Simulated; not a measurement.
Computed properties of KTaO3

KTaO3 (cubic perovskite, space group No. 221), a = b = c = 4.023 Å, α = β = γ = 90.00°.

Space group Pm-3m (No. 221), cubic perovskite; conventional cell a = 4.023 Å, b = 4.023 Å, c = 4.023 Å, α = 90.00°, β = 90.00°, γ = 90.00°.

Method: the unnamed program at the PBE level (PAW). Structure relaxed to zero pressure with the same functional. Other levels are named where they apply.

Cell and energy:

| Property | Value |
|---|---|
| Volume per atom | 13.02 Å³ |
| Density | 6.83 g/cm³ |
| Formation energy from the elements (no fitted shifts) | -2.65 eV/atom |

Electronic structure:

| Item | Value |
|---|---|
| Band gap | 2.17 eV (indirect) |
| Valence-band maximum | at R |
| Conduction-band minimum | at Γ |
| Smallest direct gap on the standard path | 2.81 eV |
| Electron effective mass, band 1 of 3 at the edge | 6.7 along [100], 0.61 along [110], 0.47 along [111] (mₑ) |
| Electron effective mass, band 2 of 3 at the edge | 0.28 along [100], 0.47 along [110], 0.38 along [111] (mₑ) |
| Electron effective mass, band 3 of 3 at the edge | 0.28 along [100], 0.28 along [110], 0.38 along [111] (mₑ) |
| Electron effective mass with spin–orbit coupling, band 1 of 2 at the edge | 0.76 along [100], 0.53 along [110], 0.43 along [111] (mₑ) |
| Electron effective mass with spin–orbit coupling, band 2 of 2 at the edge | 0.27 along [100], 0.32 along [110], 0.37 along [111] (mₑ) |
| Gap with spin–orbit coupling | 2.03 eV |

Mechanics:

| Item | Result |
|---|---|
| Bulk modulus (Birch–Murnaghan fit) | 189 GPa |
| Pressure derivative B′ | 4.5 |

Measured values beside these (the calculation is for a static lattice, so differences also hold thermal and zero-point effects unless the basis says static lattice):

| quantity | measured | PBE | basis and source |
|---|---|---|---|
| gap (eV) | 3.64 | 2.17 (2.03 with spin–orbit coupling) | indirect; temperature not stated; as given in Burak Himmetoglu, Anderson Janotti, Journal of Physics Condensed Matter (2016), arXiv:1601.06205 |
| B₀ (GPa) | 220 | 189 | temperature not stated; as given in S. Tinte, M. G. Stachiotti, C. O. Rodriguez et al., Physical review. B, Condensed matter (1998), arXiv:cond-mat/9809379 |

The cell was relaxed with PBE under the symmetry of its start. No spin polarisation was allowed. The references are the lowest solids computed at this level, not always the standard phases (solids in place of the gases). Scalar-relativistic: spin–orbit coupling is off unless named, which matters more the heavier the elements.

Potentials: the earlier of the program's two PAW sets.
